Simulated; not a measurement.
# Data sheet: PtSe2 (DFT)

PtSe2:
```xyz
3
Lattice="3.7733 0.0000 0.0000 -1.8866 3.2678 0.0000 0.0000 0.0000 4.8165" Properties=species:S:1:pos:R:3 pbc="T T T"
Se     0.0000     2.1785     1.2786
Se     1.8866     1.0893     3.5379
Pt     0.0000     0.0000     0.0000
```

Space group P-3m1 (No. 164), CdI2 type; conventional cell a = 3.773 Å, b = 3.773 Å, c = 4.816 Å, α = 90.00°, β = 90.00°, γ = 120.00°.

Method: PBE+D3(BJ) in a plane-wave PAW code. Geometry: relaxed at this level of theory. Other levels are named where they apply.

Cell and energy:

```json
{
  "volume_per_atom": "19.80 Å³",
  "density": "9.87 g/cm³",
  "Formation energy from the elements (no fitted shifts)": "-0.38 eV/atom"
}
```

Electronic structure:

```json
{
 "electronic_character": "metallic (no gap)",
 "Density of states at the Fermi level": "0.19 states/eV per atom (mean over ±0.08 eV)",
 "Gap with spin–orbit coupling": "none (metallic)",
 "Z2 indices of the occupied bands with spin–orbit coupling": "0;(000)"
}
```

Mechanics:

```json
{
  "Bulk modulus (Birch–Murnaghan fit)": "54.6 GPa",
  "Pressure derivative B′": "11.8",
  "Elastic constants (relaxed ions, GPa)": "C11 = 190, C12 = 61.2, C13 = 42.8, C14 = -24.3, C33 = 63.1, C44 = 44.1",
  "mechanical_stability": "stable (all eigenvalues of C positive)",
  "hill_bulk_and_shear_moduli": "70.5 and 43.5 GPa",
  "Young's modulus": "108 GPa",
  "Poisson's ratio": "0.24",
  "debye_temperature_from_the_elastic_constants": "256 K"
}
```

Phonons:

```json
{
 "highest_zone_centre_frequency": "215 cm^-1",
 "zone_centre_stability": "no imaginary mode at Γ"
}
```

Charges:

```json
{
 "bader_charges": "Se -0.03, Pt +0.07 e"
}
```

Measured values beside these (the calculation is for a static lattice, so differences also hold thermal and zero-point effects unless the basis says static lattice):

```tsv
quantity	measured	PBE+D3(BJ)	basis and source
gap (eV)	0.00	0.00 (0.00 with spin–orbit coupling)	semimetal, ARPES; temperature not stated; as given in Two-dimensional noble-metal chalcogenides and phosphochalcogenides, Angew. Chem. Int. Ed. (2020), anie201914886, PMC7463173
a (Å)	3.727	3.773	temperature not stated; as given in Torbjörn Björkman, The Journal of Chemical Physics (2014), arXiv:1406.2436
c (Å)	5.074	4.816	temperature not stated; as given in Torbjörn Björkman, The Journal of Chemical Physics (2014), arXiv:1406.2436
```

The PBE+D3(BJ) relaxation kept the symmetry of its start. No spin polarisation was allowed. As this level gives no gap, shear constants depend on the k-mesh and smearing (Fermi–Dirac, 0.1 eV here). As this level gives no gap, phonon frequencies hold no LO–TO term and depend on the k-mesh and smearing (Fermi–Dirac, 0.1 eV here). The references are the lowest solids computed at this level, not always the standard phases. Spin–orbit coupling is left out wherever it is not named.

Potentials: the later of the program's two PAW sets.
